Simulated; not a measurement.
## Computed properties of FeSi2

FeSi2:
```xyz
24
Lattice="4.8912 -3.8541 0.0000 4.8912 3.8541 0.0000 0.0000 0.0000 7.7455" Properties=species:S:1:pos:R:3 pbc="T T T"
Fe     4.8912    -2.3728     2.4212
Fe     4.8912     2.3728     5.3243
Fe     4.8912    -1.4812     6.2940
Fe     4.8912     1.4812     1.4515
Fe     7.0053     0.0000     0.0000
Fe     2.7771     0.0000     0.0000
Fe     7.6683     0.0000     3.8728
Fe     2.1141     0.0000     3.8728
Si     6.1285     0.3464     5.6279
Si     3.6539    -0.3464     2.1177
Si     8.5451    -0.3464     1.7551
Si     1.2373     0.3464     5.9904
Si     6.1285    -0.3464     2.1177
Si     3.6539     0.3464     5.6279
Si     8.5451     0.3464     5.9904
Si     1.2373    -0.3464     1.7551
Si     6.1470    -1.7444     4.2613
Si     3.6354     1.7444     3.4843
Si     3.6354    -2.1097     0.3885
Si     6.1470     2.1097     7.3570
Si     6.1470     1.7444     3.4843
Si     3.6354    -1.7444     4.2613
Si     3.6354     2.1097     7.3570
Si     6.1470    -2.1097     0.3885
```

Space group Cmce (No. 64); conventional cell a = 9.782 Å, b = 7.708 Å, c = 7.746 Å, α = β = γ = 90.00°.

Method: DFT-PBEsol with PAW potentials. Structure relaxed to zero pressure with the same functional. Other levels are named where they apply.

Cell and energy:

```
Quantity                                                       Value
-----------------------------------------------------  -------------
Volume per atom                                             12.17 Å³
Density                                                   5.10 g/cm³
Formation energy from the elements (no fitted shifts)  -0.56 eV/atom
```

Electronic structure:

```
Item                                                                                                                            Result
----------------------------------------  --------------------------------------------------------------------------------------------
Band gap                                                                                                            0.74 eV (indirect)
Valence-band maximum                                             at Y (k = 0.500, 0.500, 0.000 in fractions of the reciprocal vectors)
Conduction-band minimum                   off the standard path, at k = (-0.062, -0.062, 0.292) in fractions of the reciprocal vectors
Smallest direct gap on the standard path                                                                                       0.79 eV
Hole effective mass                                                                             0.22, 0.27, 0.27 mₑ (principal values)
HSE06 gap on the PBEsol cell                                                                                                   1.63 eV
```

Mechanics:

```
Quantity                                                                                                                                   Result
--------------------------------------------  ---------------------------------------------------------------------------------------------------
Bulk modulus (Birch–Murnaghan fit)                                                                                                        194 GPa
Pressure derivative B′                                                                                                                        4.3
Elastic constants (relaxed ions, GPa)         C11 = 356, C22 = 403, C33 = 397, C12 = 99.1, C13 = 80.0, C23 = 124, C44 = 146, C55 = 126, C66 = 132
Mechanical stability                                                                                       stable (all eigenvalues of C positive)
Hill bulk and shear moduli                                                                                                        195 and 137 GPa
Young's modulus                                                                                                                           333 GPa
Poisson's ratio                                                                                                                              0.21
Debye temperature from the elastic constants                                                                                                743 K
```

Phonons:

```
Property                                                             Value
--------------------------------------------------  ----------------------
Highest zone-centre frequency (without LO–TO term)               526 cm^-1
Zone-centre stability                               no imaginary mode at Γ
```

Measured values beside these (the calculation is for a static lattice, so differences also hold thermal and zero-point effects unless the basis says static lattice):

| quantity | measured | PBEsol | basis and source |
|---|---|---|---|
| gap (eV) | 0.81 | 0.74; HSE06 1.63 | optical gap; 0 K or low temperature; 4 K; as given in Haruhiko Udono, Isao Kikuma, Tsuyoshi Okuno et al., Applied Physics Letters (2004), arXiv:cond-mat/0405482 |

The workflow started from a Materials Project entry (that database holds measured and hypothetical structures alike); the Crystallography Open Database files this formula in space group No. 64, but the cells were not matched. Whether it is the stable phase at ambient conditions was not checked. Symmetry was held in the PBEsol relaxation. The run is not spin-polarised. The references are the lowest solids computed at this level, not always the standard phases.

Potentials: the later of the program's two PAW sets.
